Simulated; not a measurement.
**B₃H (quintet): inputs that go wrong**

2 inputs are run for B₃H (quintet) as typed; the log has to tell whether the result can be used and what must change.

Method: the settings change from run to run; program: unnamed code, Gaussian basis.

25 further runs of the same task are left out: 9 that didn't finish, 16 set aside as unsound or not needed.

### 1 What is computed

The geometry is a PBE0/def2-TZVP stationary point (not a proven minimum) of the parent state, kept for this charge and spin.

4 atoms, charge 0, spin multiplicity 5.

Atoms are counted from 1 here; the program's logs count them from 0.

Bond lengths: B1–B2 1.556 Å, B1–B3 1.548 Å, B2–B3 1.853 Å, B2–H4 1.183 Å. Angles: B2–B1–B3 73.3°, B1–B2–B3 53.2°, B1–B2–H4 169.4°, B3–B2–H4 137.4°, B1–B3–B2 53.5°.

Geometry (Å):

```xyz
4

B     0.0000   -0.7965   -0.3466
B     0.0000    0.0620    0.9505
B     0.0000    0.6858   -0.7941
H     0.0000    0.5228    2.0401
```

### 2 Attempt 1

Input file in.yaml:

```yaml
crystal:
  periodic: [false, false, false]
  atoms:
    - {symbol: B, position_ang: [0.000000, -0.796508, -0.346642]}
    - {symbol: B, position_ang: [0.000000, 0.061998, 0.950518]}
    - {symbol: B, position_ang: [0.000000, 0.685766, -0.794078]}
    - {symbol: H, position_ang: [0.000000, 0.522819, 2.040076]}
basis:
  gaussian: {orbitals: 6-31G}
magnetization: {spin_polarized: false, initial_magnetization: 4}
correlation: {active_space: {ras: {orbitals: [3, 4, 19], electrons: 30, max_holes: 2, max_particles: 2}, fixed_orbitals: true}}
scf: {lower_state_search: full}
```

Started as:

```
$ dft run in.yaml --threads 1 --pin off --events-out ev --progress --plain --max-ram 2393MiB
```

Standard output:

```text
Functional definition: HF
  name "HF"
  cite "Fock, Z. Phys. 61, 126 (1930) doi:10.1007/BF01340294"
  parent pbe
  exchange = exact_x
  correlation = 0
410 factors; integrals over basis functions are off by at most 2.3e-4 eV
mean field evaluation 1: about -2019.8705 eV, gradient 1.2e1 eV
mean field evaluation 2: about -2019.8773 eV, gradient 1.2e1 eV
mean field evaluation 4: about -2022.2849 eV, gradient 2.9e0 eV
mean field evaluation 8: about -2022.4617 eV, gradient 2.9e-1 eV
mean field evaluation 16: about -2022.4637 eV, gradient 1.4e-1 eV
mean field evaluation 32: about -1900.6183 eV, gradient 1.7e2 eV
mean field evaluation 64: about -1854.3515 eV, gradient 2.1e2 eV
mean field evaluation 96: about -2022.4506 eV, gradient 3.2e-1 eV
mean field evaluation 128: about -2022.4643 eV, gradient 5.4e-5 eV
mean field -2022.46433867 eV, -74.3241935705 hartree, gradient 8.2e-6 eV, S^2 6.000000; 10 other end points of the search recorded, 0 dependent functions left out
reference -2022.46433867 eV, -74.3241935705 hartree; 10, 6 occupied and 19, 23 virtual orbitals, 410 factors
Error: 30 electrons in 26 orbitals form no window around the highest filled level of the reference
```

Wall time 0.36 s (1 thread of Arm Neoverse V2, shared host).

**Diagnosis.** The run stopped with an error. The electron count of the restricted space is wrong. Fix: count the correlated electrons again.

### 3 Attempt 2

Input file in.yaml:

```yaml
crystal:
  periodic: [false, false, false]
  atoms:
    - {symbol: B, position_ang: [0.000000, -0.796508, -0.346642]}
    - {symbol: B, position_ang: [0.000000, 0.061998, 0.950518]}
    - {symbol: B, position_ang: [0.000000, 0.685766, -0.794078]}
    - {symbol: H, position_ang: [0.000000, 0.522819, 2.040076]}
basis:
  gaussian: {orbitals: "6-31G*"}
magnetization: {spin_polarized: false, initial_magnetization: 4}
correlation: {method: caspt2, electrons: outside_noble_gas}
output: {forces: true}
```

Same command.

Standard output:

```text
Error: YAML parse error: error: line 11 column 23: unknown variant `caspt2`, expected one of mp2, rpa, ccsd, ccsd_t, bccd, bccd_t, ccsdt, ccsdt_q, ccsdt_q_b, ccsdtq, fci, sc_nevpt2, fic_nevpt4_sd, fic_mrcisd_q, fic_mrcisd_q_relaxed
  --> <input>:11:23
   |
 9 |   gaussian: {orbitals: "6-31G*"}
10 | magnetization: {spin_polarized: false, initial_magnetization: 4}
11 | correlation: {method: caspt2, electrons: outside_noble_gas}
   |                       ^ unknown variant `caspt2`, expected one of mp2, rpa, ccsd, ccsd_t, bccd, bccd_t, ccsdt, ccsdt_q, ccsdt_q_b, ccsdtq, fci, sc_nevpt2, fic_nevpt4_sd, fic_mrcisd_q, fic_mrcisd_q_relaxed
12 | output: {forces: true}
   |
```

It took 0.03 s on 1 thread of Arm Neoverse V2, shared host.

Diagnosis: The run was refused. The method's name isn't one that the program knows. To mend it, name one from the list in the message.

### 4 Summary

| attempt | level | ended | cause | time |
| --- | --- | --- | --- | --- |
| 1 | CISD/6-31G | stopped by an error | the electron count of the restricted space is wrong | 0.36 s |
| 2 | 'caspt2'/6-31G* | refused | the method's name isn't one that the program knows | 0.03 s |

1 stopped by an error, 1 refused.
